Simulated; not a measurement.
**SiPHCl (quartet): PBE, r2SCAN, B97M-V, PBE0, B3LYP over vertical spin and charge gaps and displaced geometries, cc-pVDZ**

How well do these functionals follow the top wave-function level for SiPHCl (quartet) over vertical spin and charge gaps and displaced geometries?

Method: cc-pVDZ, all electrons in the functionals; program: unnamed code, Gaussian basis.

To be run: PBE, r2SCAN, B97M-V, PBE0, B3LYP, at charge 0, quartet; charge 0, doublet; charge 0, sextet; charge 1, triplet; charge 1, quintet; displaced geometry v1; displaced geometry v2 (not every functional at every point).

26 further runs of the same task are left out: 6 for a known fault of the program, 7 that didn't finish, 13 set aside as unsound or not needed.

## (1) What is computed

The geometry is a PBE0/def2-TZVP stationary point (not a proven minimum).

4 atoms, charge 0, spin multiplicity 4.

Atoms are counted from 1 here; the program's logs count them from 0.

Bond lengths: Cl1–Si2 2.068 Å, Si2–P3 2.282 Å, P3–H4 1.429 Å. Angles: Cl1–Si2–P3 112.5°, Si2–P3–H4 96.7°.

No dispersion term is added; B97M-V holds VV10 nonlocal correlation. B3LYP takes the VWN-RPA correlation.

The geometry shown and the zero of energy belong to the point charge 0, quartet. The yardstick, UCCSDT(Q), and other wave-function levels (R restricted, U unrestricted, valence and pair active spaces) come from earlier runs.

## (2) PBE, charge 0, quartet

The input, in.yaml:

```yaml
crystal:
  periodic: [false, false, false]
  atoms:
    - {symbol: Cl, position_ang: [0.017539, -0.372733, 1.703409]}
    - {symbol: Si, position_ang: [0.019119, 0.850411, 0.036379]}
    - {symbol: P, position_ang: [-0.080618, -0.331858, -1.912861]}
    - {symbol: H, position_ang: [1.327734, -0.387755, -2.147109]}
basis:
  gaussian: {orbitals: cc-pVDZ}
magnetization: {spin_polarized: true, initial_magnetization: 3}
hamiltonian: {xc: {name: PBE}}
output: {orbitals: {seedname: orbitals}}
```

Started as:

```bash
$ dft run in.yaml --threads 1 --pin off --events-out ev --progress --plain --max-ram 2393MiB
```

Standard output, shortened:

```text
Functional definition: PBE
  name "PBE"
  cite "Perdew, Burke & Ernzerhof, Phys. Rev. Lett. 77, 3865 (1996) doi:10.1103/PhysRevLett.77.3865"
  parent pbe
[...]
617 factors; integrals over basis functions are off by at most 8.9e-4 eV
[...]
mean field -29689.86687527 eV, -1091.0824831516 hartree, gradient 3.8e-5 eV, S^2 3.755201; 0 other end points of the search recorded, 0 dependent functions left out
reference -29689.86690578 eV, -1091.0824842728 hartree; 25, 22 occupied and 34, 37 virtual orbitals, 617 factors
Total energy: -29689.86690578 eV, -1091.0824842728 hartree
```

Run time: 1.7 s. Hardware: 1 thread of Arm Neoverse V2, shared host.

From the report: ⟨S²⟩ of the determinant 3.755 (pure quartet: 3.75).

## (3) PBE, charge 0, doublet

Edit in.yaml of step 2 so:

```diff
@@ -9,3 +9,3 @@
   gaussian: {orbitals: cc-pVDZ}
-magnetization: {spin_polarized: true, initial_magnetization: 3}
+magnetization: {spin_polarized: true, initial_magnetization: 1}
 hamiltonian: {xc: {name: PBE}}
```

The command is unchanged.

Standard output, shortened:

```text
Functional definition: PBE
  name "PBE"
  cite "Perdew, Burke & Ernzerhof, Phys. Rev. Lett. 77, 3865 (1996) doi:10.1103/PhysRevLett.77.3865"
  parent pbe
[...]
617 factors; integrals over basis functions are off by at most 8.9e-4 eV
[...]
mean field -29691.11620781 eV, -1091.1283952756 hartree, gradient 5.9e-6 eV, S^2 0.755000; 7 other end points of the search recorded, 0 dependent functions left out
reference -29691.11623726 eV, -1091.1283963580 hartree; 24, 23 occupied and 35, 36 virtual orbitals, 617 factors
Total energy: -29691.11623726 eV, -1091.1283963580 hartree
```

Run time: 3.2 s. Hardware: 1 thread of Arm Neoverse V2, shared host.

From the report: ⟨S²⟩ of the determinant 0.755 (pure doublet: 0.75).

From charge 0, quartet: -28.8 kcal/mol.

## (4) PBE, charge 0, sextet

Edit in.yaml of step 3 so:

```diff
@@ -9,3 +9,3 @@
   gaussian: {orbitals: cc-pVDZ}
-magnetization: {spin_polarized: true, initial_magnetization: 1}
+magnetization: {spin_polarized: true, initial_magnetization: 5}
 hamiltonian: {xc: {name: PBE}}
```

Same command.

Standard output, shortened:

```text
Functional definition: PBE
  name "PBE"
  cite "Perdew, Burke & Ernzerhof, Phys. Rev. Lett. 77, 3865 (1996) doi:10.1103/PhysRevLett.77.3865"
  parent pbe
[...]
617 factors; integrals over basis functions are off by at most 8.9e-4 eV
[...]
mean field -29683.43095735 eV, -1090.8459675303 hartree, gradient 3.0e-6 eV, S^2 8.754407; 10 other end points of the search recorded, 0 dependent functions left out
reference -29683.43098769 eV, -1090.8459686456 hartree; 26, 21 occupied and 33, 38 virtual orbitals, 617 factors
Total energy: -29683.43098769 eV, -1090.8459686456 hartree
```

Run time: 6 s. Hardware: 1 thread of Arm Neoverse V2, shared host.

From the report: ⟨S²⟩ of the determinant 8.754 (pure sextet: 8.75).

From charge 0, quartet: +148.4 kcal/mol.

## (5) PBE, charge 1, triplet

Edit in.yaml of step 4 so:

```diff
@@ -9,3 +9,4 @@
   gaussian: {orbitals: cc-pVDZ}
-magnetization: {spin_polarized: true, initial_magnetization: 5}
+total_charge: 1
+magnetization: {spin_polarized: true, initial_magnetization: 2}
 hamiltonian: {xc: {name: PBE}}
```

Launched as before.

Standard output, shortened:

```text
Functional definition: PBE
  name "PBE"
  cite "Perdew, Burke & Ernzerhof, Phys. Rev. Lett. 77, 3865 (1996) doi:10.1103/PhysRevLett.77.3865"
  parent pbe
[...]
617 factors; integrals over basis functions are off by at most 8.9e-4 eV
[...]
mean field -29682.78323158 eV, -1090.8221640476 hartree, gradient 8.0e-5 eV, S^2 2.008878; 1 other end points of the search recorded, 0 dependent functions left out
reference -29682.78326135 eV, -1090.8221651415 hartree; 24, 22 occupied and 35, 37 virtual orbitals, 617 factors
Total energy: -29682.78326135 eV, -1090.8221651415 hartree
```

Run time: 1.9 s. Hardware: 1 thread of Arm Neoverse V2, shared host.

From the report: ⟨S²⟩ of the determinant 2.009 (pure triplet: 2.00).

From charge 0, quartet: +163.4 kcal/mol.

## (6) PBE, charge 1, quintet

Edit in.yaml of step 5 so:

```diff
@@ -10,3 +10,3 @@
 total_charge: 1
-magnetization: {spin_polarized: true, initial_magnetization: 2}
+magnetization: {spin_polarized: true, initial_magnetization: 4}
 hamiltonian: {xc: {name: PBE}}
```

Same command.

Standard output, shortened:

```text
Functional definition: PBE
  name "PBE"
  cite "Perdew, Burke & Ernzerhof, Phys. Rev. Lett. 77, 3865 (1996) doi:10.1103/PhysRevLett.77.3865"
  parent pbe
[...]
617 factors; integrals over basis functions are off by at most 8.9e-4 eV
[...]
mean field -29679.36774514 eV, -1090.6966472359 hartree, gradient 8.0e-6 eV, S^2 6.004085; 4 other end points of the search recorded, 0 dependent functions left out
reference -29679.36777607 eV, -1090.6966483724 hartree; 25, 21 occupied and 34, 38 virtual orbitals, 617 factors
Total energy: -29679.36777607 eV, -1090.6966483724 hartree
```

Wall time 3.1 s (1 thread of Arm Neoverse V2, shared host).

From the report: ⟨S²⟩ of the determinant 6.004 (pure quintet: 6.00).

From charge 0, quartet: +242.1 kcal/mol.

## (7) PBE, displaced geometry v1

The input, in.yaml:

```yaml
crystal:
  periodic: [false, false, false]
  atoms:
    - {symbol: Cl, position_ang: [0.003088, -0.381777, 1.724375]}
    - {symbol: Si, position_ang: [0.003835, 0.825225, 0.046192]}
    - {symbol: P, position_ang: [-0.047938, -0.297734, -1.945661]}
    - {symbol: H, position_ang: [1.257637, -0.416446, -2.150106]}
basis:
  gaussian: {orbitals: cc-pVDZ}
magnetization: {spin_polarized: true, initial_magnetization: 3}
hamiltonian: {xc: {name: PBE}}
output: {orbitals: {seedname: orbitals}}
```

The command is unchanged.

Standard output, shortened:

```text
Functional definition: PBE
  name "PBE"
  cite "Perdew, Burke & Ernzerhof, Phys. Rev. Lett. 77, 3865 (1996) doi:10.1103/PhysRevLett.77.3865"
  parent pbe
[...]
615 factors; integrals over basis functions are off by at most 1.0e-3 eV
[...]
mean field -29689.67403978 eV, -1091.0753965780 hartree, gradient 4.0e-5 eV, S^2 3.755276; 0 other end points of the search recorded, 0 dependent functions left out
reference -29689.67407046 eV, -1091.0753977055 hartree; 25, 22 occupied and 34, 37 virtual orbitals, 615 factors
Total energy: -29689.67407046 eV, -1091.0753977055 hartree
```

Run time: 1.7 s. Hardware: 1 thread of Arm Neoverse V2, shared host.

From the report: ⟨S²⟩ of the determinant 3.755 (pure quartet: 3.75).

From charge 0, quartet: +4.4 kcal/mol.

## (8) PBE, displaced geometry v2

The input, in.yaml:

```yaml
crystal:
  periodic: [false, false, false]
  atoms:
    - {symbol: Cl, position_ang: [0.094688, -0.366559, 1.698665]}
    - {symbol: Si, position_ang: [-0.068606, 0.864958, 0.043229]}
    - {symbol: P, position_ang: [-0.091723, -0.349734, -1.914192]}
    - {symbol: H, position_ang: [1.399738, -0.460901, -2.130226]}
basis:
  gaussian: {orbitals: cc-pVDZ}
magnetization: {spin_polarized: true, initial_magnetization: 3}
hamiltonian: {xc: {name: PBE}}
output: {orbitals: {seedname: orbitals}}
```

The command is unchanged.

Standard output, shortened:

```text
Functional definition: PBE
  name "PBE"
  cite "Perdew, Burke & Ernzerhof, Phys. Rev. Lett. 77, 3865 (1996) doi:10.1103/PhysRevLett.77.3865"
  parent pbe
[...]
615 factors; integrals over basis functions are off by at most 1.3e-3 eV
[...]
mean field -29689.85679049 eV, -1091.0821125427 hartree, gradient 4.1e-5 eV, S^2 3.755254; 0 other end points of the search recorded, 0 dependent functions left out
reference -29689.85682129 eV, -1091.0821136747 hartree; 25, 22 occupied and 34, 37 virtual orbitals, 615 factors
Total energy: -29689.85682129 eV, -1091.0821136747 hartree
```

It took 1.6 s on 1 thread of Arm Neoverse V2, shared host.

From the report: ⟨S²⟩ of the determinant 3.755 (pure quartet: 3.75).

From charge 0, quartet: +0.2 kcal/mol.

## (9) r2SCAN, charge 0, quartet

The input, in.yaml:

```yaml
crystal:
  periodic: [false, false, false]
  atoms:
    - {symbol: Cl, position_ang: [0.017539, -0.372733, 1.703409]}
    - {symbol: Si, position_ang: [0.019119, 0.850411, 0.036379]}
    - {symbol: P, position_ang: [-0.080618, -0.331858, -1.912861]}
    - {symbol: H, position_ang: [1.327734, -0.387755, -2.147109]}
basis:
  gaussian: {orbitals: cc-pVDZ}
magnetization: {spin_polarized: true, initial_magnetization: 3}
hamiltonian: {xc: {name: r2SCAN}}
output: {forces: true}
```

Launched as before.

Standard output:

```text
Functional definition: r2SCAN
  name "r2SCAN"
  cite "Furness, Kaplan, Ning, Perdew & Sun, J. Phys. Chem. Lett. 11, 8208 (2020) doi:10.1021/acs.jpclett.0c02405"
  cite "Furness, Kaplan, Ning, Perdew & Sun, J. Phys. Chem. Lett. 11, 9248 (2020) doi:10.1021/acs.jpclett.0c03077"
  parent r2scan
  parameter k0 = 0.174
  parameter k1 = 0.065
  parameter a1 = 4.9479
  exchange = r2scan_x(k0 = k0, k1 = k1, a1 = a1)
  correlation = r2scan_c
617 factors; integrals over basis functions are off by at most 8.9e-4 eV
mean field evaluation 1: about -29700.7095 eV, gradient 7.0e0 eV
mean field evaluation 2: about -29701.0052 eV, gradient 5.0e0 eV
mean field evaluation 4: about -29701.1731 eV, gradient 9.0e-1 eV
mean field evaluation 8: about -29701.1774 eV, gradient 2.7e-2 eV
mean field evaluation 16: about -29701.1774 eV, gradient 6.8e-5 eV
mean field -29701.17743774 eV, -1091.4981386559 hartree, gradient 2.2e-5 eV, S^2 3.760673; 0 other end points of the search recorded, 0 dependent functions left out
the calculation of the forces begins
reference -29701.17744674 eV, -1091.4981389865 hartree; 25, 22 occupied and 34, 37 virtual orbitals, 617 factors
Total energy: -29701.17744674 eV, -1091.4981389865 hartree
Atom 0 at     0.017539    -0.372733     1.703409 Å, force    -0.004009    -0.405390     0.519938 eV/Å
Atom 1 at     0.019119     0.850411     0.036379 Å, force     0.008530     0.525913    -0.355040 eV/Å
Atom 2 at    -0.080618    -0.331858    -1.912861 Å, force    -0.301698    -0.107017    -0.105888 eV/Å
Atom 3 at     1.327734    -0.387755    -2.147109 Å, force     0.297176    -0.013506    -0.059010 eV/Å
Dipole moment:     0.119859     0.094862    -0.275344 e Å
```

It took 4.5 s on 1 thread of Arm Neoverse V2, shared host.

From the report: ⟨S²⟩ of the determinant 3.761 (pure quartet: 3.75).

## (10) r2SCAN, charge 0, doublet

Edit in.yaml of step 9 so:

```diff
@@ -9,4 +9,3 @@
   gaussian: {orbitals: cc-pVDZ}
-magnetization: {spin_polarized: true, initial_magnetization: 3}
+magnetization: {spin_polarized: true, initial_magnetization: 1}
 hamiltonian: {xc: {name: r2SCAN}}
-output: {forces: true}
```

The command is unchanged.

Standard output, shortened:

```text
Functional definition: r2SCAN
  name "r2SCAN"
  cite "Furness, Kaplan, Ning, Perdew & Sun, J. Phys. Chem. Lett. 11, 8208 (2020) doi:10.1021/acs.jpclett.0c02405"
  cite "Furness, Kaplan, Ning, Perdew & Sun, J. Phys. Chem. Lett. 11, 9248 (2020) doi:10.1021/acs.jpclett.0c03077"
  parent r2scan
[...]
617 factors; integrals over basis functions are off by at most 8.9e-4 eV
[...]
mean field -29702.22271511 eV, -1091.5365518905 hartree, gradient 7.8e-6 eV, S^2 0.763721; 7 other end points of the search recorded, 0 dependent functions left out
reference -29702.22272349 eV, -1091.5365521986 hartree; 24, 23 occupied and 35, 36 virtual orbitals, 617 factors
Total energy: -29702.22272349 eV, -1091.5365521986 hartree
```

Wall time 8 s (1 thread of Arm Neoverse V2, shared host).

From the report: ⟨S²⟩ of the determinant 0.764 (pure doublet: 0.75).

From charge 0, quartet: -24.1 kcal/mol.

## (11) r2SCAN, charge 0, sextet

Edit in.yaml of step 10 so:

```diff
@@ -9,3 +9,3 @@
   gaussian: {orbitals: cc-pVDZ}
-magnetization: {spin_polarized: true, initial_magnetization: 1}
+magnetization: {spin_polarized: true, initial_magnetization: 5}
 hamiltonian: {xc: {name: r2SCAN}}
```

Same command.

Standard output, shortened:

```text
Functional definition: r2SCAN
  name "r2SCAN"
  cite "Furness, Kaplan, Ning, Perdew & Sun, J. Phys. Chem. Lett. 11, 8208 (2020) doi:10.1021/acs.jpclett.0c02405"
  cite "Furness, Kaplan, Ning, Perdew & Sun, J. Phys. Chem. Lett. 11, 9248 (2020) doi:10.1021/acs.jpclett.0c03077"
  parent r2scan
[...]
617 factors; integrals over basis functions are off by at most 8.9e-4 eV
[...]
mean field -29694.79478322 eV, -1091.2635804286 hartree, gradient 9.3e-6 eV, S^2 8.759064; 8 other end points of the search recorded, 0 dependent functions left out
reference -29694.79479263 eV, -1091.2635807744 hartree; 26, 21 occupied and 33, 38 virtual orbitals, 617 factors
Total energy: -29694.79479263 eV, -1091.2635807744 hartree
```

Wall time 11 s (1 thread of Arm Neoverse V2, shared host).

From the report: ⟨S²⟩ of the determinant 8.759 (pure sextet: 8.75).

From charge 0, quartet: +147.2 kcal/mol.

## (12) r2SCAN, charge 1, triplet

Edit in.yaml of step 11 so:

```diff
@@ -9,3 +9,4 @@
   gaussian: {orbitals: cc-pVDZ}
-magnetization: {spin_polarized: true, initial_magnetization: 5}
+total_charge: 1
+magnetization: {spin_polarized: true, initial_magnetization: 2}
 hamiltonian: {xc: {name: r2SCAN}}
```

Launched as before.

Standard output, shortened:

```text
Functional definition: r2SCAN
  name "r2SCAN"
  cite "Furness, Kaplan, Ning, Perdew & Sun, J. Phys. Chem. Lett. 11, 8208 (2020) doi:10.1021/acs.jpclett.0c02405"
  cite "Furness, Kaplan, Ning, Perdew & Sun, J. Phys. Chem. Lett. 11, 9248 (2020) doi:10.1021/acs.jpclett.0c03077"
  parent r2scan
[...]
617 factors; integrals over basis functions are off by at most 8.9e-4 eV
[...]
mean field -29693.83327911 eV, -1091.2282458043 hartree, gradient 2.9e-5 eV, S^2 2.018927; 0 other end points of the search recorded, 0 dependent functions left out
reference -29693.83328818 eV, -1091.2282461374 hartree; 24, 22 occupied and 35, 37 virtual orbitals, 617 factors
Total energy: -29693.83328818 eV, -1091.2282461374 hartree
```

It took 4.2 s on 1 thread of Arm Neoverse V2, shared host.

From the report: ⟨S²⟩ of the determinant 2.019 (pure triplet: 2.00).

From charge 0, quartet: +169.4 kcal/mol.

## (13) r2SCAN, charge 1, quintet

Edit in.yaml of step 12 so:

```diff
@@ -10,3 +10,4 @@
 total_charge: 1
-magnetization: {spin_polarized: true, initial_magnetization: 2}
+magnetization: {spin_polarized: true, initial_magnetization: 4}
 hamiltonian: {xc: {name: r2SCAN}}
+output: {forces: true}
```

Launched as before.

Standard output:

```text
Functional definition: r2SCAN
  name "r2SCAN"
  cite "Furness, Kaplan, Ning, Perdew & Sun, J. Phys. Chem. Lett. 11, 8208 (2020) doi:10.1021/acs.jpclett.0c02405"
  cite "Furness, Kaplan, Ning, Perdew & Sun, J. Phys. Chem. Lett. 11, 9248 (2020) doi:10.1021/acs.jpclett.0c03077"
  parent r2scan
  parameter k0 = 0.174
  parameter k1 = 0.065
  parameter a1 = 4.9479
  exchange = r2scan_x(k0 = k0, k1 = k1, a1 = a1)
  correlation = r2scan_c
617 factors; integrals over basis functions are off by at most 8.9e-4 eV
mean field evaluation 1: about -29687.5488 eV, gradient 2.0e1 eV
mean field evaluation 2: about -29646.9123 eV, gradient 6.8e1 eV
mean field evaluation 4: about -29690.3499 eV, gradient 5.4e0 eV
mean field evaluation 8: about -29690.6287 eV, gradient 3.0e-1 eV
mean field evaluation 16: about -29690.6297 eV, gradient 3.5e-4 eV
mean field evaluation 32: about -29690.4666 eV, gradient 3.3e0 eV
mean field -29690.62974613 eV, -1091.1105181385 hartree, gradient 4.0e-5 eV, S^2 6.007991; 4 other end points of the search recorded, 0 dependent functions left out
the calculation of the forces begins
reference -29690.62975570 eV, -1091.1105184904 hartree; 25, 21 occupied and 34, 38 virtual orbitals, 617 factors
Total energy: -29690.62975570 eV, -1091.1105184904 hartree
Atom 0 at     0.017539    -0.372733     1.703409 Å, force     0.137724     0.014734    -0.247051 eV/Å
Atom 1 at     0.019119     0.850411     0.036379 Å, force    -0.899183     0.470486     0.924981 eV/Å
Atom 2 at    -0.080618    -0.331858    -1.912861 Å, force     0.776492     0.307364     0.258739 eV/Å
Atom 3 at     1.327734    -0.387755    -2.147109 Å, force    -0.015033    -0.792584    -0.936668 eV/Å
Dipole moment:     0.089093     0.064635    -1.001210 e Å
```

It took 7 s on 1 thread of Arm Neoverse V2, shared host.

From the report: ⟨S²⟩ of the determinant 6.008 (pure quintet: 6.00).

From charge 0, quartet: +243.2 kcal/mol.

## (14) r2SCAN, displaced geometry v1

The input, in.yaml:

```yaml
crystal:
  periodic: [false, false, false]
  atoms:
    - {symbol: Cl, position_ang: [0.003088, -0.381777, 1.724375]}
    - {symbol: Si, position_ang: [0.003835, 0.825225, 0.046192]}
    - {symbol: P, position_ang: [-0.047938, -0.297734, -1.945661]}
    - {symbol: H, position_ang: [1.257637, -0.416446, -2.150106]}
basis:
  gaussian: {orbitals: cc-pVDZ}
magnetization: {spin_polarized: true, initial_magnetization: 3}
hamiltonian: {xc: {name: r2SCAN}}
```

The command is unchanged.

Standard output, shortened:

```text
Functional definition: r2SCAN
  name "r2SCAN"
  cite "Furness, Kaplan, Ning, Perdew & Sun, J. Phys. Chem. Lett. 11, 8208 (2020) doi:10.1021/acs.jpclett.0c02405"
  cite "Furness, Kaplan, Ning, Perdew & Sun, J. Phys. Chem. Lett. 11, 9248 (2020) doi:10.1021/acs.jpclett.0c03077"
  parent r2scan
[...]
615 factors; integrals over basis functions are off by at most 1.0e-3 eV
[...]
mean field -29701.01077625 eV, -1091.4920139591 hartree, gradient 7.2e-5 eV, S^2 3.760678; 0 other end points of the search recorded, 0 dependent functions left out
reference -29701.01078528 eV, -1091.4920142910 hartree; 25, 22 occupied and 34, 37 virtual orbitals, 615 factors
Total energy: -29701.01078528 eV, -1091.4920142910 hartree
```

Wall time 3.9 s (1 thread of Arm Neoverse V2, shared host).

From the report: ⟨S²⟩ of the determinant 3.761 (pure quartet: 3.75).

From charge 0, quartet: +3.8 kcal/mol.

## (15) r2SCAN, displaced geometry v2

The input, in.yaml:

```yaml
crystal:
  periodic: [false, false, false]
  atoms:
    - {symbol: Cl, position_ang: [0.094688, -0.366559, 1.698665]}
    - {symbol: Si, position_ang: [-0.068606, 0.864958, 0.043229]}
    - {symbol: P, position_ang: [-0.091723, -0.349734, -1.914192]}
    - {symbol: H, position_ang: [1.399738, -0.460901, -2.130226]}
basis:
  gaussian: {orbitals: cc-pVDZ}
magnetization: {spin_polarized: true, initial_magnetization: 3}
hamiltonian: {xc: {name: r2SCAN}}
output: {forces: true}
```

Same command.

Standard output:

```text
Functional definition: r2SCAN
  name "r2SCAN"
  cite "Furness, Kaplan, Ning, Perdew & Sun, J. Phys. Chem. Lett. 11, 8208 (2020) doi:10.1021/acs.jpclett.0c02405"
  cite "Furness, Kaplan, Ning, Perdew & Sun, J. Phys. Chem. Lett. 11, 9248 (2020) doi:10.1021/acs.jpclett.0c03077"
  parent r2scan
  parameter k0 = 0.174
  parameter k1 = 0.065
  parameter a1 = 4.9479
  exchange = r2scan_x(k0 = k0, k1 = k1, a1 = a1)
  correlation = r2scan_c
615 factors; integrals over basis functions are off by at most 1.3e-3 eV
mean field evaluation 1: about -29700.6982 eV, gradient 6.7e0 eV
mean field evaluation 2: about -29700.9625 eV, gradient 5.1e0 eV
mean field evaluation 4: about -29701.1322 eV, gradient 9.8e-1 eV
mean field evaluation 8: about -29701.1374 eV, gradient 2.7e-2 eV
mean field evaluation 16: about -29701.1374 eV, gradient 7.1e-5 eV
mean field -29701.13740470 eV, -1091.4966674686 hartree, gradient 2.3e-5 eV, S^2 3.760814; 0 other end points of the search recorded, 0 dependent functions left out
the calculation of the forces begins
reference -29701.13741379 eV, -1091.4966678026 hartree; 25, 22 occupied and 34, 37 virtual orbitals, 615 factors
Total energy: -29701.13741379 eV, -1091.4966678026 hartree
Atom 0 at     0.094688    -0.366559     1.698665 Å, force     0.007487    -0.369490     0.499595 eV/Å
Atom 1 at    -0.068606     0.864958     0.043229 Å, force     0.055640     0.351882    -0.536911 eV/Å
Atom 2 at    -0.091723    -0.349734    -1.914192 Å, force     0.988933    -0.146766    -0.152109 eV/Å
Atom 3 at     1.399738    -0.460901    -2.130226 Å, force    -1.052059     0.164374     0.189426 eV/Å
Dipole moment:     0.086378     0.102256    -0.252753 e Å
```

It took 4.5 s on 1 thread of Arm Neoverse V2, shared host.

From the report: ⟨S²⟩ of the determinant 3.761 (pure quartet: 3.75).

From charge 0, quartet: +0.9 kcal/mol.

(Continued in part 2 of 3.)
